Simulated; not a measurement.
# AlHCl (quartet): PBE, r2SCAN, PBE0, B3LYP, CAM-B3LYP, wB97M-V over vertical spin and charge gaps, cc-pVTZ, part 2 of 3

Gaussian basis; cc-pVTZ, all electrons in the functionals. The steps go on from the part before.

## 15. PBE0, charge 1, triplet

File in.yaml:

```yaml
crystal:
  periodic: [false, false, false]
  atoms:
    - {symbol: Al, position_ang: [0.000000, -0.050236, 1.239922]}
    - {symbol: Cl, position_ang: [0.000000, -0.006816, -0.956330]}
    - {symbol: H, position_ang: [0.000000, 1.584516, 0.446218]}
basis:
  gaussian: {orbitals: cc-pVTZ}
total_charge: 1
magnetization: {spin_polarized: true, initial_magnetization: 2}
hamiltonian: {xc: {name: PBE0}}
output: {forces: true, orbitals: {seedname: orbitals}}
```

On the command line:

```
> dft run in.yaml --threads 1 --pin off --events-out ev --progress --plain --max-ram 4096MiB --backend cpu
```

What it wrote (excerpt; [...] marks lines left out):

```text
Functional definition: PBE0
  name "PBE0"
  cite "Adamo & Barone, J. Chem. Phys. 110, 6158 (1999) doi:10.1063/1.478522"
  cite "Perdew, Burke & Ernzerhof, Phys. Rev. Lett. 77, 3865 (1996) doi:10.1103/PhysRevLett.77.3865"
  parent pbe
[...]
644 factors; their error is unknown
[...]
mean field -19119.17404059 eV, -702.6166865501 hartree, gradient 5.4e-5 eV, S^2 2.007453; 0 other end points of the search recorded, 0 dependent functions left out
[...]
reference -19119.17406804 eV, -702.6166875589 hartree; 16, 14 occupied and 66, 68 virtual orbitals, 644 factors
Total energy: -19119.17406804 eV, -702.6166875589 hartree
Atom 0 at     0.000000    -0.050236     1.239922 Å, force     0.000000     0.167243    -1.019980 eV/Å
Atom 1 at     0.000000    -0.006816    -0.956330 Å, force    -0.000000    -0.107910     0.869282 eV/Å
Atom 2 at     0.000000     1.584516     0.446218 Å, force     0.000000    -0.059333     0.150697 eV/Å
Dipole moment:     0.000000     0.005880     1.049763 e Å
```

Wall time 1.9 s (1 thread of AMD EPYC 7R13, shared host).

From the report: ⟨S²⟩ of the determinant 2.007 (pure triplet: 2.00).

From charge 0, quartet: +6.351 eV.

The fields below are evaluated on a grid from the run's orbitals.

Frontier orbitals at PBE0/cc-pVTZ (alpha spin), with the share of their density that lies nearest to each atom:

```tsv
orbital	energy (eV)	lies on
HOMO	-13.54	Al1 48 %; H3 28 %; Cl2 24 %
LUMO	-8.33	Al1 83 %; H3 9 %; Cl2 7 %
```

ELF in a plane through or near 3 of the atoms.

Values, 10 rows by 14 columns:
```
0.00 0.00 0.00 0.00 0.00 0.00 0.00 0.00 0.01 0.01 0.00 0.00 0.00 0.00
0.00 0.00 0.00 0.00 0.00 0.00 0.03 0.28 0.86 0.91 0.70 0.09 0.00 0.00
0.00 0.00 0.01 0.07 0.12 0.09 0.18 0.51 0.87 0.97 0.99 0.93 0.09 0.00
0.00 0.01 0.16 0.54 0.71 0.67 0.52 0.11 0.43 0.16 0.89 0.97 0.37 0.00
0.00 0.04 0.42 0.82 0.49 0.53 0.76 0.13 0.76 0.34 0.54 0.73 0.17 0.00
0.00 0.04 0.44 0.83 0.23 0.19 0.63 0.48 0.66 0.63 0.38 0.13 0.01 0.00
0.00 0.01 0.22 0.70 0.87 0.79 0.32 0.84 1.00 0.99 0.70 0.05 0.00 0.00
0.00 0.00 0.02 0.17 0.33 0.16 0.13 0.80 1.00 0.99 0.68 0.02 0.00 0.00
0.00 0.00 0.00 0.00 0.01 0.00 0.02 0.22 0.59 0.40 0.02 0.00 0.00 0.00
0.00 0.00 0.00 0.00 0.00 0.00 0.00 0.00 0.00 0.00 0.00 0.00 0.00 0.00
```
The map spans 7.8 Å across and 7.1 Å up, centred on the molecule. Atoms in the plane (x, y in Å): Al1 (0.8, 0.8), Cl2 (-1.3, 0.1), H3 (0.5, -1.0).

On the surface of density 0.002 e/bohr³ the electrostatic potential runs from 4.47 V near Cl2 to 9.03 V near Al1.

The spin density lies nearest to Al1 45 %; H3 29 %; Cl2 27 %.

## 16. PBE0, charge 1, quintet

Changes to in.yaml since step 15:

```diff
@@ -9,3 +9,3 @@
 total_charge: 1
-magnetization: {spin_polarized: true, initial_magnetization: 2}
+magnetization: {spin_polarized: true, initial_magnetization: 4}
 hamiltonian: {xc: {name: PBE0}}
```

Launched as before.

What it wrote (excerpt; [...] marks lines left out):

```text
Functional definition: PBE0
  name "PBE0"
  cite "Adamo & Barone, J. Chem. Phys. 110, 6158 (1999) doi:10.1063/1.478522"
  cite "Perdew, Burke & Ernzerhof, Phys. Rev. Lett. 77, 3865 (1996) doi:10.1103/PhysRevLett.77.3865"
  parent pbe
[...]
644 factors; their error is unknown
[...]
mean field -19113.53650287 eV, -702.4095108600 hartree, gradient 5.4e-6 eV, S^2 6.005829; 1 other end points of the search recorded, 0 dependent functions left out
[...]
reference -19113.53653073 eV, -702.4095118840 hartree; 17, 13 occupied and 65, 69 virtual orbitals, 644 factors
Total energy: -19113.53653073 eV, -702.4095118840 hartree
Atom 0 at     0.000000    -0.050236     1.239922 Å, force    -0.000000    -0.630642     2.518616 eV/Å
Atom 1 at     0.000000    -0.006816    -0.956330 Å, force    -0.000000    -0.277134    -2.517051 eV/Å
Atom 2 at     0.000000     1.584516     0.446218 Å, force     0.000000     0.907776    -0.001565 eV/Å
Dipole moment:     0.000000     0.122634     0.146330 e Å
```

Wall time 3.9 s (1 thread of AMD EPYC 7R13, shared host).

From the report: ⟨S²⟩ of the determinant 6.006 (pure quintet: 6.00).

From charge 0, quartet: +11.988 eV.

## 17. B3LYP, charge 0, quartet

File in.yaml:

```yaml
crystal:
  periodic: [false, false, false]
  atoms:
    - {symbol: Al, position_ang: [0.000000, -0.050236, 1.239922]}
    - {symbol: Cl, position_ang: [0.000000, -0.006816, -0.956330]}
    - {symbol: H, position_ang: [0.000000, 1.584516, 0.446218]}
basis:
  gaussian: {orbitals: cc-pVTZ}
magnetization: {spin_polarized: true, initial_magnetization: 3}
hamiltonian: {xc: {name: B3LYP}}
```

The command is unchanged.

What it wrote (excerpt; [...] marks lines left out):

```text
Functional definition: B3LYP
  name "B3LYP"
  cite "Stephens, Devlin, Chabalowski & Frisch, J. Phys. Chem. 98, 11623 (1994) doi:10.1021/j100096a001"
  cite "Becke, Phys. Rev. A 38, 3098 (1988) doi:10.1103/PhysRevA.38.3098"
  cite "Lee, Yang & Parr, Phys. Rev. B 37, 785 (1988) doi:10.1103/PhysRevB.37.785"
  cite "Vosko, Wilk & Nusair, Can. J. Phys. 58, 1200 (1980) doi:10.1139/p80-159"
[...]
633 factors; their error is unknown
[...]
mean field -19133.59205710 eV, -703.1465388839 hartree, gradient 1.7e-5 eV, S^2 3.754609; 1 other end points of the search recorded, 0 dependent functions left out
reference -19133.59224976 eV, -703.1465459640 hartree; 17, 14 occupied and 65, 68 virtual orbitals, 633 factors
Total energy: -19133.59224976 eV, -703.1465459640 hartree
```

Run time: 1.7 s. Hardware: 1 thread of AMD EPYC 7R13, shared host.

From the report: ⟨S²⟩ of the determinant 3.755 (pure quartet: 3.75).

## 18. B3LYP, charge 0, doublet

Changes to in.yaml since step 17:

```diff
@@ -8,3 +8,3 @@
   gaussian: {orbitals: cc-pVTZ}
-magnetization: {spin_polarized: true, initial_magnetization: 3}
+magnetization: {spin_polarized: true, initial_magnetization: 1}
 hamiltonian: {xc: {name: B3LYP}}
```

Launched as before.

What it wrote (excerpt; [...] marks lines left out):

```text
Functional definition: B3LYP
  name "B3LYP"
  cite "Stephens, Devlin, Chabalowski & Frisch, J. Phys. Chem. 98, 11623 (1994) doi:10.1021/j100096a001"
  cite "Becke, Phys. Rev. A 38, 3098 (1988) doi:10.1103/PhysRevA.38.3098"
  cite "Lee, Yang & Parr, Phys. Rev. B 37, 785 (1988) doi:10.1103/PhysRevB.37.785"
  cite "Vosko, Wilk & Nusair, Can. J. Phys. 58, 1200 (1980) doi:10.1139/p80-159"
[...]
633 factors; their error is unknown
[...]
mean field -19136.84584762 eV, -703.2661134799 hartree, gradient 3.1e-5 eV, S^2 0.766603; 0 other end points of the search recorded, 0 dependent functions left out
reference -19136.84604482 eV, -703.2661207269 hartree; 16, 15 occupied and 66, 67 virtual orbitals, 633 factors
Total energy: -19136.84604482 eV, -703.2661207269 hartree
```

It took 1.6 s on 1 thread of AMD EPYC 7R13, shared host.

From the report: ⟨S²⟩ of the determinant 0.767 (pure doublet: 0.75).

From charge 0, quartet: -3.254 eV.

## 19. B3LYP, charge 0, sextet

Changes to in.yaml since step 18:

```diff
@@ -8,3 +8,3 @@
   gaussian: {orbitals: cc-pVTZ}
-magnetization: {spin_polarized: true, initial_magnetization: 1}
+magnetization: {spin_polarized: true, initial_magnetization: 5}
 hamiltonian: {xc: {name: B3LYP}}
```

Launched as before.

What it wrote (excerpt; [...] marks lines left out):

```text
Functional definition: B3LYP
  name "B3LYP"
  cite "Stephens, Devlin, Chabalowski & Frisch, J. Phys. Chem. 98, 11623 (1994) doi:10.1021/j100096a001"
  cite "Becke, Phys. Rev. A 38, 3098 (1988) doi:10.1103/PhysRevA.38.3098"
  cite "Lee, Yang & Parr, Phys. Rev. B 37, 785 (1988) doi:10.1103/PhysRevB.37.785"
  cite "Vosko, Wilk & Nusair, Can. J. Phys. 58, 1200 (1980) doi:10.1139/p80-159"
[...]
633 factors; their error is unknown
[...]
mean field -19126.21708531 eV, -702.8755136695 hartree, gradient 1.6e-5 eV, S^2 8.754605; 1 other end points of the search recorded, 0 dependent functions left out
reference -19126.21727219 eV, -702.8755205373 hartree; 18, 13 occupied and 64, 69 virtual orbitals, 633 factors
Total energy: -19126.21727219 eV, -702.8755205373 hartree
```

Run time: 3.7 s. Hardware: 1 thread of AMD EPYC 7R13, shared host.

From the report: ⟨S²⟩ of the determinant 8.755 (pure sextet: 8.75).

From charge 0, quartet: +7.375 eV.

## 20. B3LYP, charge 1, triplet

Changes to in.yaml since step 19:

```diff
@@ -8,3 +8,4 @@
   gaussian: {orbitals: cc-pVTZ}
-magnetization: {spin_polarized: true, initial_magnetization: 5}
+total_charge: 1
+magnetization: {spin_polarized: true, initial_magnetization: 2}
 hamiltonian: {xc: {name: B3LYP}}
```

Same command.

What it wrote (excerpt; [...] marks lines left out):

```text
Functional definition: B3LYP
  name "B3LYP"
  cite "Stephens, Devlin, Chabalowski & Frisch, J. Phys. Chem. 98, 11623 (1994) doi:10.1021/j100096a001"
  cite "Becke, Phys. Rev. A 38, 3098 (1988) doi:10.1103/PhysRevA.38.3098"
  cite "Lee, Yang & Parr, Phys. Rev. B 37, 785 (1988) doi:10.1103/PhysRevB.37.785"
  cite "Vosko, Wilk & Nusair, Can. J. Phys. 58, 1200 (1980) doi:10.1139/p80-159"
[...]
633 factors; their error is unknown
[...]
mean field -19127.38554890 eV, -702.9184539146 hartree, gradient 3.7e-5 eV, S^2 2.006531; 0 other end points of the search recorded, 0 dependent functions left out
reference -19127.38575403 eV, -702.9184614530 hartree; 16, 14 occupied and 66, 68 virtual orbitals, 633 factors
Total energy: -19127.38575403 eV, -702.9184614530 hartree
```

It took 1.7 s on 1 thread of AMD EPYC 7R13, shared host.

From the report: ⟨S²⟩ of the determinant 2.007 (pure triplet: 2.00).

From charge 0, quartet: +6.206 eV.

## 21. B3LYP, charge 1, quintet

Changes to in.yaml since step 20:

```diff
@@ -9,3 +9,3 @@
 total_charge: 1
-magnetization: {spin_polarized: true, initial_magnetization: 2}
+magnetization: {spin_polarized: true, initial_magnetization: 4}
 hamiltonian: {xc: {name: B3LYP}}
```

Launched as before.

What it wrote (excerpt; [...] marks lines left out):

```text
Functional definition: B3LYP
  name "B3LYP"
  cite "Stephens, Devlin, Chabalowski & Frisch, J. Phys. Chem. 98, 11623 (1994) doi:10.1021/j100096a001"
  cite "Becke, Phys. Rev. A 38, 3098 (1988) doi:10.1103/PhysRevA.38.3098"
  cite "Lee, Yang & Parr, Phys. Rev. B 37, 785 (1988) doi:10.1103/PhysRevB.37.785"
  cite "Vosko, Wilk & Nusair, Can. J. Phys. 58, 1200 (1980) doi:10.1139/p80-159"
[...]
633 factors; their error is unknown
[...]
mean field -19121.50052232 eV, -702.7021831766 hartree, gradient 2.4e-5 eV, S^2 6.004998; 2 other end points of the search recorded, 0 dependent functions left out
reference -19121.50071746 eV, -702.7021903480 hartree; 17, 13 occupied and 65, 69 virtual orbitals, 633 factors
Total energy: -19121.50071746 eV, -702.7021903480 hartree
```

Wall time 2.2 s (1 thread of AMD EPYC 7R13, shared host).

From the report: ⟨S²⟩ of the determinant 6.005 (pure quintet: 6.00).

From charge 0, quartet: +12.092 eV.

## 22. CAM-B3LYP, charge 0, quartet

Changes to in.yaml since step 21:

```diff
@@ -8,4 +8,3 @@
   gaussian: {orbitals: cc-pVTZ}
-total_charge: 1
-magnetization: {spin_polarized: true, initial_magnetization: 4}
-hamiltonian: {xc: {name: B3LYP}}
+magnetization: {spin_polarized: true, initial_magnetization: 3}
+hamiltonian: {xc: {name: CAM-B3LYP}}
```

Launched as before.

What it wrote (excerpt; [...] marks lines left out):

```text
Functional definition: CAM-B3LYP
  name "CAM-B3LYP"
  cite "Yanai, Tew & Handy, Chem. Phys. Lett. 393, 51 (2004) doi:10.1016/j.cplett.2004.06.011"
  cite "Iikura, Tsuneda, Yanai & Hirao, J. Chem. Phys. 115, 3540 (2001) doi:10.1063/1.1383587"
  cite "Becke, Phys. Rev. A 38, 3098 (1988) doi:10.1103/PhysRevA.38.3098"
  cite "Lee, Yang & Parr, Phys. Rev. B 37, 785 (1988) doi:10.1103/PhysRevB.37.785"
[...]
  # Exact exchange under (alpha + beta erf(omega r))/r, Becke's under what is left of 1/r.
[...]
633 factors; their error is unknown
141 factors; integrals over basis functions are off by at most 3.7e-5 eV
[...]
mean field -19132.93094810 eV, -703.1222435763 hartree, gradient 4.2e-5 eV, S^2 3.756152; 1 other end points of the search recorded, 0 dependent functions left out
reference -19132.93104078 eV, -703.1222469821 hartree; 17, 14 occupied and 65, 68 virtual orbitals, 633 factors
Total energy: -19132.93104078 eV, -703.1222469821 hartree
```

Run time: 2.3 s. Hardware: 1 thread of AMD EPYC 7R13, shared host.

From the report: ⟨S²⟩ of the determinant 3.756 (pure quartet: 3.75).

## 23. CAM-B3LYP, charge 0, sextet

Changes to in.yaml since step 22:

```diff
@@ -8,3 +8,3 @@
   gaussian: {orbitals: cc-pVTZ}
-magnetization: {spin_polarized: true, initial_magnetization: 3}
+magnetization: {spin_polarized: true, initial_magnetization: 5}
 hamiltonian: {xc: {name: CAM-B3LYP}}
```

Same command.

What it wrote (excerpt; [...] marks lines left out):

```text
Functional definition: CAM-B3LYP
  name "CAM-B3LYP"
  cite "Yanai, Tew & Handy, Chem. Phys. Lett. 393, 51 (2004) doi:10.1016/j.cplett.2004.06.011"
  cite "Iikura, Tsuneda, Yanai & Hirao, J. Chem. Phys. 115, 3540 (2001) doi:10.1063/1.1383587"
  cite "Becke, Phys. Rev. A 38, 3098 (1988) doi:10.1103/PhysRevA.38.3098"
  cite "Lee, Yang & Parr, Phys. Rev. B 37, 785 (1988) doi:10.1103/PhysRevB.37.785"
[...]
  # Exact exchange under (alpha + beta erf(omega r))/r, Becke's under what is left of 1/r.
[...]
633 factors; their error is unknown
141 factors; integrals over basis functions are off by at most 3.7e-5 eV
[...]
mean field -19125.56480072 eV, -702.8515426531 hartree, gradient 9.4e-6 eV, S^2 8.755087; 1 other end points of the search recorded, 0 dependent functions left out
reference -19125.56489074 eV, -702.8515459613 hartree; 18, 13 occupied and 64, 69 virtual orbitals, 633 factors
Total energy: -19125.56489074 eV, -702.8515459613 hartree
```

It took 4.8 s on 1 thread of AMD EPYC 7R13, shared host.

From the report: ⟨S²⟩ of the determinant 8.755 (pure sextet: 8.75).

From charge 0, quartet: +7.366 eV.

## 24. CAM-B3LYP, charge 1, triplet

Changes to in.yaml since step 23:

```diff
@@ -8,3 +8,4 @@
   gaussian: {orbitals: cc-pVTZ}
-magnetization: {spin_polarized: true, initial_magnetization: 5}
+total_charge: 1
+magnetization: {spin_polarized: true, initial_magnetization: 2}
 hamiltonian: {xc: {name: CAM-B3LYP}}
```

The command is unchanged.

What it wrote (excerpt; [...] marks lines left out):

```text
Functional definition: CAM-B3LYP
  name "CAM-B3LYP"
  cite "Yanai, Tew & Handy, Chem. Phys. Lett. 393, 51 (2004) doi:10.1016/j.cplett.2004.06.011"
  cite "Iikura, Tsuneda, Yanai & Hirao, J. Chem. Phys. 115, 3540 (2001) doi:10.1063/1.1383587"
  cite "Becke, Phys. Rev. A 38, 3098 (1988) doi:10.1103/PhysRevA.38.3098"
  cite "Lee, Yang & Parr, Phys. Rev. B 37, 785 (1988) doi:10.1103/PhysRevB.37.785"
[...]
  # Exact exchange under (alpha + beta erf(omega r))/r, Becke's under what is left of 1/r.
[...]
633 factors; their error is unknown
141 factors; integrals over basis functions are off by at most 3.7e-5 eV
[...]
mean field -19126.70122127 eV, -702.8933053381 hartree, gradient 9.1e-6 eV, S^2 2.009026; 0 other end points of the search recorded, 0 dependent functions left out
reference -19126.70132053 eV, -702.8933089858 hartree; 16, 14 occupied and 66, 68 virtual orbitals, 633 factors
Total energy: -19126.70132053 eV, -702.8933089858 hartree
```

Wall time 2.2 s (1 thread of AMD EPYC 7R13, shared host).

From the report: ⟨S²⟩ of the determinant 2.009 (pure triplet: 2.00).

From charge 0, quartet: +6.230 eV.

## 25. wB97M-V, charge 0, quartet

Changes to in.yaml since step 24:

```diff
@@ -8,4 +8,4 @@
   gaussian: {orbitals: cc-pVTZ}
-total_charge: 1
-magnetization: {spin_polarized: true, initial_magnetization: 2}
-hamiltonian: {xc: {name: CAM-B3LYP}}
+magnetization: {spin_polarized: true, initial_magnetization: 3}
+hamiltonian: {xc: {name: wB97M-V}}
+output: {forces: true, orbitals: {seedname: orbitals}}
```

Same command.

What it wrote:

```text
Functional definition: wB97M-V
  name "wB97M-V"
  cite "Mardirossian & Head-Gordon, J. Chem. Phys. 144, 214110 (2016) doi:10.1063/1.4952647"
  cite "Becke, J. Chem. Phys. 107, 8554 (1997) doi:10.1063/1.475007"
  cite "Vydrov & Van Voorhis, J. Chem. Phys. 133, 244103 (2010) doi:10.1063/1.3521275"
  # Of w^i u^j: cxij and so on, Table III.
  parameter omega = 0.3/bohr
  parameter cx = 0.15
  parameter cx01 = 1.007
  parameter cx10 = 0.259
  parameter css00 = 0.443
  parameter css04 = -1.437
  parameter css10 = -4.535
  parameter css20 = -3.390
  parameter css43 = 4.278
  parameter cos00 = 1.000
  parameter cos10 = 1.358
  parameter cos20 = 2.924
  parameter cos21 = -8.812
  parameter cos60 = -1.390
  parameter cos61 = 9.142
  parameter b = 6.0
  parameter c = 0.01
  gx(w, u) = 1 - cx + cx01*u + cx10*w
  gss(w, u) = css00 + css04*u^4 + css10*w + css20*w^2 + css43*w^4*u^3
  gos(w, u) = cos00 + cos10*w + (cos20 + cos21*u)*w^2 + (cos60 + cos61*u)*w^6
  exchange = spin_sum(e_x_unif_sr(omega)*gx(b97_w, b97_u_x)) + cx*exact_x_sr(omega) + exact_x_lr(omega)
  correlation = spin_sum(e_c_pw_mod_same_spin*gss(b97_w, b97_u_same))
      + integral(e_c_pw_mod_opposite_spin*gos(b97_w_opposite, b97_u_opposite)) + vv10(b, c)
609 factors; their error is unknown
126 factors; integrals over basis functions are off by at most 8.1e-5 eV
mean field evaluation 1: about -19130.5281 eV, gradient 5.4e0 eV
mean field evaluation 2: about -19130.9545 eV, gradient 2.2e0 eV
mean field evaluation 4: about -19131.0636 eV, gradient 4.3e-1 eV
mean field evaluation 8: about -19131.1239 eV, gradient 3.0e-2 eV
mean field evaluation 16: about -19131.1239 eV, gradient 5.0e-4 eV
mean field -19131.12393703 eV, -703.0558371441 hartree, gradient 4.2e-5 eV, S^2 3.754019; 1 other end points of the search recorded, 0 dependent functions left out
the calculation of the forces begins
reference -19131.12397121 eV, -703.0558384003 hartree; 17, 14 occupied and 65, 68 virtual orbitals, 609 factors
Total energy: -19131.12397121 eV, -703.0558384003 hartree
Atom 0 at     0.000000    -0.050236     1.239922 Å, force     0.000000    -0.060352     0.193237 eV/Å
Atom 1 at     0.000000    -0.006816    -0.956330 Å, force    -0.000000    -0.026005    -0.191325 eV/Å
Atom 2 at     0.000000     1.584516     0.446218 Å, force     0.000000     0.086357    -0.001912 eV/Å
Dipole moment:     0.000000    -0.010409     0.178107 e Å
```

It took 7 s on 1 thread of AMD EPYC 7R13, shared host; peak memory 0.25 GiB.

From the report: ⟨S²⟩ of the determinant 3.754 (pure quartet: 3.75).

## 26. wB97M-V, charge 0, doublet

Changes to in.yaml since step 25:

```diff
@@ -8,4 +8,4 @@
   gaussian: {orbitals: cc-pVTZ}
-magnetization: {spin_polarized: true, initial_magnetization: 3}
+magnetization: {spin_polarized: true, initial_magnetization: 1}
 hamiltonian: {xc: {name: wB97M-V}}
-output: {forces: true, orbitals: {seedname: orbitals}}
+output: {orbitals: {seedname: orbitals}}
```

The command is unchanged.

What it wrote (excerpt; [...] marks lines left out):

```text
Functional definition: wB97M-V
  name "wB97M-V"
  cite "Mardirossian & Head-Gordon, J. Chem. Phys. 144, 214110 (2016) doi:10.1063/1.4952647"
  cite "Becke, J. Chem. Phys. 107, 8554 (1997) doi:10.1063/1.475007"
  cite "Vydrov & Van Voorhis, J. Chem. Phys. 133, 244103 (2010) doi:10.1063/1.3521275"
  # Of w^i u^j: cxij and so on, Table III.
[...]
  gx(w, u) = 1 - cx + cx01*u + cx10*w
[...]
      + integral(e_c_pw_mod_opposite_spin*gos(b97_w_opposite, b97_u_opposite)) + vv10(b, c)
609 factors; their error is unknown
126 factors; integrals over basis functions are off by at most 8.1e-5 eV
[...]
mean field -19134.60947824 eV, -703.1839284212 hartree, gradient 3.5e-5 eV, S^2 0.761989; 0 other end points of the search recorded, 0 dependent functions left out
reference -19134.60951386 eV, -703.1839297300 hartree; 16, 15 occupied and 66, 67 virtual orbitals, 609 factors
Total energy: -19134.60951386 eV, -703.1839297300 hartree
```

Wall time 6.5 s (1 thread of AMD EPYC 7R13, shared host); peak memory 0.25 GiB.

From the report: ⟨S²⟩ of the determinant 0.762 (pure doublet: 0.75).

From charge 0, quartet: -3.486 eV.

(Part 2 of 3 ends here.)
